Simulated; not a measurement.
# BN+ (doublet): from Hartree-Fock to the top rungs at distance B1–N2 = 1.172 Å, cc-pVDZ

Aim: climb from Hartree-Fock through coupled cluster and multireference methods for BN+ (doublet) at one geometry and basis, and see what each rung misses.

Program: an electronic-structure code, Gaussian basis. Level of theory: cc-pVDZ, core rule «outside noble gas», up to 2 orbitals frozen. These are calculated values, not measurements.

To be run: UHF; CCSD(T) on ROHF; CCSD(T) on UHF; BCCD(T) on ROHF; CISD; CCSDT(Q) on ROHF; CCSDT(Q) on UHF; CASSCF and MRCISD+Q, 3 electrons in 3 orbitals; CASSCF and NEVPT2, 3 electrons in 3 orbitals; CASSCF and MRCISD+Q, 7 electrons in 8 orbitals; CASSCF and NEVPT2, 7 electrons in 8 orbitals; Full CI.

24 further runs of the same task are left out: 20 that didn't finish, 4 set aside as unsound or not needed.

## 1. The geometry

The geometry derives from a PBE0/def2-TZVP stationary point (not a proven minimum). One bond is set to the value named and the two fragments are kept rigid.

2 atoms, charge 1, spin multiplicity 2.

Atoms are counted from 1 here; the program's logs count them from 0.

Bond lengths: B1–N2 1.172 Å.

In the tables R marks a restricted open-shell determinant and U an unrestricted one; 'pair' is the active space of 3 electrons in 3 orbitals; 'valence' is the active space of 7 electrons in 8 orbitals; energies count from the table's Hartree-Fock row.

## 2. UHF

Contents of in.yaml:

```yaml
crystal:
  periodic: [false, false, false]
  atoms:
    - {symbol: B, position_ang: [0.000000, 0.000000, 0.000000]}
    - {symbol: N, position_ang: [0.000000, 0.000000, 1.172000]}
basis:
  gaussian: {orbitals: cc-pVDZ}
total_charge: 1
magnetization: {spin_polarized: true, initial_magnetization: 1}
hamiltonian: {xc: hf}
output: {orbitals: {seedname: orbitals}}
```

Started as:

```console
dft run in.yaml --threads 1 --pin off --events-out ev --progress --plain --max-ram 2393MiB
```

Log:

```text
Functional definition: HF
  name "HF"
  cite "Fock, Z. Phys. 61, 126 (1930) doi:10.1007/BF01340294"
  parent pbe
  exchange = exact_x
  correlation = 0
269 factors; integrals over basis functions are off by at most 1.3e-3 eV
mean field evaluation 1: about -2129.7591 eV, gradient 3.5e1 eV
mean field evaluation 2: about -2129.7603 eV, gradient 3.5e1 eV
mean field evaluation 4: about -2136.0726 eV, gradient 3.7e0 eV
mean field evaluation 8: about -2136.3258 eV, gradient 2.7e-1 eV
mean field evaluation 16: about -2136.3313 eV, gradient 3.9e-2 eV
mean field evaluation 32: about -2137.8473 eV, gradient 2.4e-5 eV
mean field evaluation 64: about -2137.8443 eV, gradient 2.3e-1 eV
mean field evaluation 96: about -2136.3521 eV, gradient 8.6e0 eV
mean field evaluation 128: about -2137.7893 eV, gradient 1.4e0 eV
mean field evaluation 160: about -2136.1230 eV, gradient 2.9e-1 eV
mean field evaluation 192: about -2136.4305 eV, gradient 1.2e0 eV
mean field -2137.85931354 eV, -78.5648806795 hartree, gradient 1.8e-6 eV, S^2 1.792025; 6 other end points of the search recorded, 0 dependent functions left out
reference -2137.85931354 eV, -78.5648806795 hartree; 6, 5 occupied and 22, 23 virtual orbitals, 269 factors
Total energy: -2137.85931354 eV, -78.5648806795 hartree
```

Wall time 0.39 s (1 thread of Arm Neoverse V1, shared host).

From the report: ⟨S²⟩ of the determinant 1.792 (pure doublet: 0.75). The determinant is far from a pure spin state, so its energy mixes those of several spin states (harmless only where they are near-degenerate, as at dissociation).

## 3. CCSD(T) on ROHF

Contents of in.yaml:

```yaml
crystal:
  periodic: [false, false, false]
  atoms:
    - {symbol: B, position_ang: [0.000000, 0.000000, 0.000000]}
    - {symbol: N, position_ang: [0.000000, 0.000000, 1.172000]}
basis:
  gaussian: {orbitals: cc-pVDZ}
total_charge: 1
magnetization: {spin_polarized: false, initial_magnetization: 1}
correlation: {method: ccsd_t, electrons: outside_noble_gas}
```

Launched as before.

Log, cut to the lines that bear on the results:

```text
Functional definition: HF
  name "HF"
  cite "Fock, Z. Phys. 61, 126 (1930) doi:10.1007/BF01340294"
  parent pbe
[...]
269 factors; integrals over basis functions are off by at most 1.3e-3 eV
[...]
mean field -2136.26676130 eV, -78.5063554641 hartree, gradient 1.2e-6 eV, S^2 0.750000; 6 other end points of the search recorded, 0 dependent functions left out
[...]
determinant -2136.26676130 eV, -78.5063554641 hartree, with singles and doubles -2141.84325683 eV, -78.7112878951 hartree
determinant -2135.85106398 eV, -78.4910788695 hartree, with singles and doubles -2141.33732960 eV, -78.6926954121 hartree
determinant -2135.70389841 eV, -78.4856706344 hartree, with singles and doubles -2140.14027255 eV, -78.6487043769 hartree
determinant -2136.26676130 eV, -78.5063554641 hartree, with singles and doubles -2141.88638705 eV, -78.7128729013 hartree
determinant -2135.85106398 eV, -78.4910788695 hartree, with singles and doubles -2141.34000479 eV, -78.6927937237 hartree
unrestricted determinant -2137.85931354 eV, -78.5648806795 hartree, S^2 1.7920
2 core orbitals not correlated: weight in the atoms' cores, before any rotation towards them, 1.000 or more for the frozen orbitals, at most 0.000 for the correlated occupied ones
reference -2136.26676130 eV, -78.5063554641 hartree; 4, 3 occupied and 22, 23 virtual orbitals, 269 factors
second order -4.82836381 eV of doubles, -0.04397741 eV of singles
cycle   1  -5.61962448 eV  change    1.3e-6 eV  update   3.0e-6
perturbative correction -0.45768930 eV, -0.0168197715 hartree
Total energy: -2142.34407508 eV, -78.7296926260 hartree
```

It took 1.8 s on 1 thread of Arm Neoverse V1, shared host.

From the report: correlation -6.0773 eV; T1 0.123; largest double amplitude 0.16.

## 4. CCSD(T) on UHF

in.yaml: that of step 3 with these lines changed.

```diff
@@ -8,3 +8,3 @@
 total_charge: 1
-magnetization: {spin_polarized: false, initial_magnetization: 1}
+magnetization: {spin_polarized: true, initial_magnetization: 1}
 correlation: {method: ccsd_t, electrons: outside_noble_gas}
```

Same command.

Log, cut to the lines that bear on the results:

```text
Functional definition: HF
  name "HF"
  cite "Fock, Z. Phys. 61, 126 (1930) doi:10.1007/BF01340294"
  parent pbe
[...]
269 factors; integrals over basis functions are off by at most 1.3e-3 eV
[...]
mean field -2137.85931354 eV, -78.5648806795 hartree, gradient 1.8e-6 eV, S^2 1.792025; 19 other end points of the search recorded, 0 dependent functions left out
determinant -2137.85931354 eV, -78.5648806795 hartree, with singles and doubles -2141.89458750 eV, -78.7131742622 hartree
determinant -2137.84733332 eV, -78.5644404146 hartree, with singles and doubles -2141.52124203 eV, -78.6994540694 hartree
determinant -2137.42980217 eV, -78.5490964279 hartree, with singles and doubles -2141.24046948 eV, -78.6891358683 hartree
determinant -2136.97182326 eV, -78.5322660135 hartree, with singles and doubles -2141.67701003 eV, -78.7051784378 hartree
[...]
determinant -2136.97182326 eV, -78.5322660135 hartree, with singles and doubles -2141.82050537 eV, -78.7104517941 hartree
determinant -2136.33290679 eV, -78.5087862660 hartree, with singles and doubles -2141.87388514 eV, -78.7124134648 hartree
determinant -2136.32830974 eV, -78.5086173275 hartree, with singles and doubles -2141.92263553 eV, -78.7142050086 hartree
2 core orbitals not correlated: weight in the atoms' cores, before any rotation towards them, 1.000 or more for the frozen orbitals, at most 0.000 for the correlated occupied ones
reference -2137.85931354 eV, -78.5648806795 hartree; 4, 3 occupied and 22, 23 virtual orbitals, 269 factors
second order -3.14350286 eV of doubles, -0.00000000 eV of singles
cycle   1  -4.15340859 eV  change    3.2e-7 eV  update   4.2e-6
[...]
cycle   4  -4.15340686 eV  change    1.2e-6 eV  update   1.1e-6
perturbative correction -0.17926144 eV, -0.0065877363 hartree
WARN: the results are in doubt because among natural orbitals full CI differs from the method by -0.099 eV
Total energy: -2142.19198184 eV, -78.7241033028 hartree
In doubt: among natural orbitals full CI differs from the method by -0.099 eV
```

Run time: 3 s. Hardware: 1 thread of Arm Neoverse V1, shared host.

From the report: ⟨S²⟩ of the determinant 1.792 (pure doublet: 0.75); correlation -4.3327 eV; T1 0.136; largest double amplitude 0.17. The determinant is far from a pure spin state, so its energy mixes those of several spin states (harmless only where they are near-degenerate, as at dissociation). Mind the lines of doubt at the end of the log.

## 5. BCCD(T) on ROHF

in.yaml: that of step 4 with these lines changed.

```diff
@@ -8,3 +8,3 @@
 total_charge: 1
-magnetization: {spin_polarized: true, initial_magnetization: 1}
-correlation: {method: ccsd_t, electrons: outside_noble_gas}
+magnetization: {spin_polarized: false, initial_magnetization: 1}
+correlation: {method: bccd_t, electrons: outside_noble_gas}
```

Launched as before.

Log, cut to the lines that bear on the results:

```text
Functional definition: HF
  name "HF"
  cite "Fock, Z. Phys. 61, 126 (1930) doi:10.1007/BF01340294"
  parent pbe
[...]
269 factors; integrals over basis functions are off by at most 1.3e-3 eV
[...]
mean field -2136.26676130 eV, -78.5063554641 hartree, gradient 1.2e-6 eV, S^2 0.750000; 6 other end points of the search recorded, 0 dependent functions left out
[...]
determinant -2136.26676130 eV, -78.5063554641 hartree, with singles and doubles -2141.84325683 eV, -78.7112878951 hartree
determinant -2135.85106398 eV, -78.4910788695 hartree, with singles and doubles -2141.33732960 eV, -78.6926954121 hartree
determinant -2135.70389841 eV, -78.4856706344 hartree, with singles and doubles -2140.14027255 eV, -78.6487043769 hartree
determinant -2136.26676130 eV, -78.5063554641 hartree, with singles and doubles -2141.88638705 eV, -78.7128729013 hartree
determinant -2135.85106398 eV, -78.4910788695 hartree, with singles and doubles -2141.34000479 eV, -78.6927937237 hartree
unrestricted determinant -2137.85931354 eV, -78.5648806795 hartree, S^2 1.7920
2 core orbitals not correlated: weight in the atoms' cores, before any rotation towards them, 1.000 or more for the frozen orbitals, at most 0.000 for the correlated occupied ones
reference -2136.26676130 eV, -78.5063554641 hartree; 4, 3 occupied and 22, 23 virtual orbitals, 269 factors
second order -4.82836381 eV of doubles, -0.04397741 eV of singles
cycle   1  -5.30301258 eV  change    3.2e-1 eV  update   1.1e-1
[...]
cycle  23  -5.66482497 eV  change   -1.8e-6 eV  update   3.3e-6
perturbative correction -0.30050827 eV, -0.0110434753 hartree
WARN: the results are in doubt because among natural orbitals full CI differs from the method by -0.108 eV
Total energy: -2142.23209454 eV, -78.7255774173 hartree
In doubt: among natural orbitals full CI differs from the method by -0.108 eV
```

It took 2.2 s on 1 thread of Arm Neoverse V1, shared host.

From the report: correlation -5.9653 eV; largest double amplitude 0.14. Mind the lines of doubt at the end of the log.

## 6. CISD

in.yaml: that of step 5 with these lines changed.

```diff
@@ -9,2 +9,2 @@
 magnetization: {spin_polarized: false, initial_magnetization: 1}
-correlation: {method: bccd_t, electrons: outside_noble_gas}
+correlation: {active_space: {ras: {orbitals: [3, 1, 22], electrons: 7, max_holes: 2, max_particles: 2}, fixed_orbitals: true}}
```

Launched as before.

Log:

```text
Functional definition: HF
  name "HF"
  cite "Fock, Z. Phys. 61, 126 (1930) doi:10.1007/BF01340294"
  parent pbe
  exchange = exact_x
  correlation = 0
269 factors; integrals over basis functions are off by at most 1.3e-3 eV
mean field evaluation 1: about -2129.8926 eV, gradient 4.7e1 eV
mean field evaluation 2: about -2129.8939 eV, gradient 4.7e1 eV
mean field evaluation 4: about -2135.6755 eV, gradient 1.3e1 eV
mean field evaluation 8: about -2136.2664 eV, gradient 1.8e-1 eV
mean field evaluation 16: about -2135.3239 eV, gradient 1.4e1 eV
mean field evaluation 32: about -2135.8426 eV, gradient 7.9e-1 eV
mean field evaluation 64: about -2135.1637 eV, gradient 1.3e1 eV
mean field -2136.26676130 eV, -78.5063554641 hartree, gradient 1.2e-6 eV, S^2 0.750000; 6 other end points of the search recorded, 0 dependent functions left out
reference -2136.26676130 eV, -78.5063554641 hartree; 6, 5 occupied and 22, 23 virtual orbitals, 269 factors
state -2141.50001568 eV, -78.6986740154 hartree
Total energy: -2141.50001568 eV, -78.6986740154 hartree
```

Run time: 0.81 s. Hardware: 1 thread of Arm Neoverse V1, shared host.

From the report: 3,204 determinants.

## 7. CCSDT(Q) on ROHF

in.yaml: that of step 6 with these lines changed.

```diff
@@ -9,2 +9,2 @@
 magnetization: {spin_polarized: false, initial_magnetization: 1}
-correlation: {active_space: {ras: {orbitals: [3, 1, 22], electrons: 7, max_holes: 2, max_particles: 2}, fixed_orbitals: true}}
+correlation: {method: ccsdt_q, electrons: outside_noble_gas}
```

Launched as before.

Log, cut to the lines that bear on the results:

```text
Functional definition: HF
  name "HF"
  cite "Fock, Z. Phys. 61, 126 (1930) doi:10.1007/BF01340294"
  parent pbe
[...]
493 factors; integrals over basis functions are off by at most 1.7e-7 eV
[...]
mean field -2136.26677928 eV, -78.5063561248 hartree, gradient 1.2e-6 eV, S^2 0.750000; 6 other end points of the search recorded, 0 dependent functions left out
[...]
determinant -2136.26677928 eV, -78.5063561248 hartree, with singles and doubles -2141.84327055 eV, -78.7112883994 hartree
determinant -2135.85108705 eV, -78.4910797174 hartree, with singles and doubles -2141.33734411 eV, -78.6926959453 hartree
determinant -2135.70392254 eV, -78.4856715211 hartree, with singles and doubles -2140.14030024 eV, -78.6487053945 hartree
determinant -2136.26677928 eV, -78.5063561248 hartree, with singles and doubles -2141.88639950 eV, -78.7128733589 hartree
determinant -2135.85108705 eV, -78.4910797174 hartree, with singles and doubles -2141.34002002 eV, -78.6927942832 hartree
unrestricted determinant -2137.85933780 eV, -78.5648815711 hartree, S^2 1.7920
2 core orbitals not correlated: weight in the atoms' cores, before any rotation towards them, 1.000 or more for the frozen orbitals, at most 0.000 for the correlated occupied ones
reference -2136.26677928 eV, -78.5063561248 hartree; 4, 3 occupied and 22, 23 virtual orbitals, 493 factors
second order -4.82836299 eV of doubles, -0.04397729 eV of singles
cycle   1  -5.05240262 eV  change   -1.8e-1 eV  update   1.3e-1
[...]
cycle  38  -6.09062779 eV  change   -3.9e-8 eV  update   1.8e-7
perturbative correction -0.03921919 eV, -0.0014412787 hartree
Total energy: -2142.39662626 eV, -78.7316238464 hartree
```

It took 7.5 s on 1 thread of Arm Neoverse V1, shared host.

From the report: correlation -6.1298 eV; T1 0.147; largest double amplitude 0.29.

## 8. CCSDT(Q) on UHF

in.yaml: that of step 7 with these lines changed.

```diff
@@ -8,3 +8,3 @@
 total_charge: 1
-magnetization: {spin_polarized: false, initial_magnetization: 1}
+magnetization: {spin_polarized: true, initial_magnetization: 1}
 correlation: {method: ccsdt_q, electrons: outside_noble_gas}
```

Launched as before.

Log, cut to the lines that bear on the results:

```text
Functional definition: HF
  name "HF"
  cite "Fock, Z. Phys. 61, 126 (1930) doi:10.1007/BF01340294"
  parent pbe
[...]
493 factors; integrals over basis functions are off by at most 1.7e-7 eV
[...]
mean field -2137.85933780 eV, -78.5648815711 hartree, gradient 1.8e-6 eV, S^2 1.792025; 19 other end points of the search recorded, 0 dependent functions left out
determinant -2137.85933780 eV, -78.5648815711 hartree, with singles and doubles -2141.89459755 eV, -78.7131746318 hartree
determinant -2137.84736016 eV, -78.5644414010 hartree, with singles and doubles -2141.52126911 eV, -78.6994550647 hartree
determinant -2137.42983283 eV, -78.5490975544 hartree, with singles and doubles -2141.24050029 eV, -78.6891370008 hartree
determinant -2136.97185191 eV, -78.5322670661 hartree, with singles and doubles -2141.67702695 eV, -78.7051790598 hartree
[...]
determinant -2137.84736016 eV, -78.5644414010 hartree, with singles and doubles -2141.56475812 eV, -78.7010532561 hartree
determinant -2136.97185191 eV, -78.5322670661 hartree, with singles and doubles -2141.82051666 eV, -78.7104522091 hartree
determinant -2136.33292460 eV, -78.5087869205 hartree, with singles and doubles -2141.87389733 eV, -78.7124139125 hartree
determinant -2136.32832687 eV, -78.5086179571 hartree, with singles and doubles -2141.92265103 eV, -78.7142055781 hartree
2 core orbitals not correlated: weight in the atoms' cores, before any rotation towards them, 1.000 or more for the frozen orbitals, at most 0.000 for the correlated occupied ones
reference -2137.85933780 eV, -78.5648815711 hartree; 4, 3 occupied and 22, 23 virtual orbitals, 493 factors
second order -3.14350262 eV of doubles, -0.00000000 eV of singles
cycle   1  -3.53973657 eV  change   -4.0e-1 eV  update   6.8e-2
[...]
cycle  32  -4.47427523 eV  change    2.6e-7 eV  update   2.0e-7
perturbative correction -0.06614662 eV, -0.0024308435 hartree
Total energy: -2142.39975966 eV, -78.7317389967 hartree
```

Wall time 8 s (1 thread of Arm Neoverse V1, shared host).

From the report: ⟨S²⟩ of the determinant 1.792 (pure doublet: 0.75); correlation -4.5404 eV; T1 0.185; largest double amplitude 0.40. The determinant is far from a pure spin state, so its energy mixes those of several spin states (harmless only where they are near-degenerate, as at dissociation).

## 9. CASSCF and MRCISD+Q, 3 electrons in 3 orbitals

Contents of in.yaml:

```yaml
crystal:
  periodic: [false, false, false]
  atoms:
    - {symbol: B, position_ang: [0.000000, 0.000000, 0.000000]}
    - {symbol: N, position_ang: [0.000000, 0.000000, 1.172000]}
basis:
  gaussian: {orbitals: cc-pVDZ}
total_charge: 1
magnetization: {spin_polarized: false, initial_magnetization: 1}
correlation: {method: fic_mrcisd_q, electrons: outside_noble_gas, active_space: {window: {electrons: 3, orbitals: 3}}}
```

Same command.

Log, cut to the lines that bear on the results:

```text
Functional definition: HF
  name "HF"
  cite "Fock, Z. Phys. 61, 126 (1930) doi:10.1007/BF01340294"
  parent pbe
[...]
269 factors; integrals over basis functions are off by at most 1.3e-3 eV
[...]
mean field -2136.26676130 eV, -78.5063554641 hartree, gradient 1.2e-6 eV, S^2 0.750000; 6 other end points of the search recorded, 0 dependent functions left out
reference -2136.26676130 eV, -78.5063554641 hartree; 6, 5 occupied and 22, 23 virtual orbitals, 269 factors
state -2137.63902567 eV, -78.5567852495 hartree
contracted CI cycle   1: correlation 0.00000000 eV, 0.0000000000 hartree, residual 1.80e1 eV
contracted CI cycle   2: correlation -3.77491851 eV, -0.1387256966 hartree, residual 2.56e0 eV
contracted CI cycle   3: correlation -3.90625903 eV, -0.1435523715 hartree, residual 1.06e0 eV
contracted CI cycle   4: correlation -3.93096320 eV, -0.1444602331 hartree, residual 4.31e-1 eV
contracted CI cycle   5: correlation -3.93686446 eV, -0.1446771003 hartree, residual 3.08e-1 eV
contracted CI cycle   6: correlation -3.94064780 eV, -0.1448161356 hartree, residual 2.69e-1 eV
contracted CI cycle   7: correlation -3.94269674 eV, -0.1448914327 hartree, residual 1.42e-1 eV
contracted CI cycle   8: correlation -3.94315546 eV, -0.1449082903 hartree, residual 6.24e-2 eV
contracted CI cycle   9: correlation -3.94327619 eV, -0.1449127272 hartree, residual 3.71e-2 eV
contracted CI cycle  10: correlation -3.94331015 eV, -0.1449139752 hartree, residual 1.54e-2 eV
contracted CI cycle  11: correlation -3.94331456 eV, -0.1449141372 hartree, residual 4.83e-3 eV
contracted CI cycle  12: correlation -3.94331502 eV, -0.1449141541 hartree, residual 1.71e-3 eV
contracted CI cycle  13: correlation -3.94331508 eV, -0.1449141565 hartree, residual 6.66e-4 eV
state -2137.63902567 eV, -78.5567852495 hartree; corrected -2141.88842285 eV, -78.7129477155 hartree
Total energy: -2141.88842285 eV, -78.7129477155 hartree
```

Run time: 0.87 s. Hardware: 1 thread of Arm Neoverse V1, shared host.

From the report: 9 determinants; active occupations 1.42, 1.00, 0.58.

## 10. CASSCF and NEVPT2, 3 electrons in 3 orbitals

in.yaml: that of step 9 with these lines changed.

```diff
@@ -9,2 +9,2 @@
 magnetization: {spin_polarized: false, initial_magnetization: 1}
-correlation: {method: fic_mrcisd_q, electrons: outside_noble_gas, active_space: {window: {electrons: 3, orbitals: 3}}}
+correlation: {method: sc_nevpt2, electrons: outside_noble_gas, active_space: {window: {electrons: 3, orbitals: 3}}}
```

Launched as before.

Log:

```text
Functional definition: HF
  name "HF"
  cite "Fock, Z. Phys. 61, 126 (1930) doi:10.1007/BF01340294"
  parent pbe
  exchange = exact_x
  correlation = 0
269 factors; integrals over basis functions are off by at most 1.3e-3 eV
mean field evaluation 1: about -2129.8926 eV, gradient 4.7e1 eV
mean field evaluation 2: about -2129.8939 eV, gradient 4.7e1 eV
mean field evaluation 4: about -2135.6755 eV, gradient 1.3e1 eV
mean field evaluation 8: about -2136.2664 eV, gradient 1.8e-1 eV
mean field evaluation 16: about -2135.3239 eV, gradient 1.4e1 eV
mean field evaluation 32: about -2135.8426 eV, gradient 7.9e-1 eV
mean field evaluation 64: about -2135.1637 eV, gradient 1.3e1 eV
mean field -2136.26676130 eV, -78.5063554641 hartree, gradient 1.2e-6 eV, S^2 0.750000; 6 other end points of the search recorded, 0 dependent functions left out
reference -2136.26676130 eV, -78.5063554641 hartree; 6, 5 occupied and 22, 23 virtual orbitals, 269 factors
state -2137.63902567 eV, -78.5567852495 hartree
state -2137.63902567 eV, -78.5567852495 hartree; corrected -2141.08260050 eV, -78.6833342904 hartree
Total energy: -2141.08260050 eV, -78.6833342904 hartree
```

Wall time 0.72 s (1 thread of Arm Neoverse V1, shared host).

From the report: 9 determinants; active occupations 1.42, 1.00, 0.58.

[end of part 1 of 2]
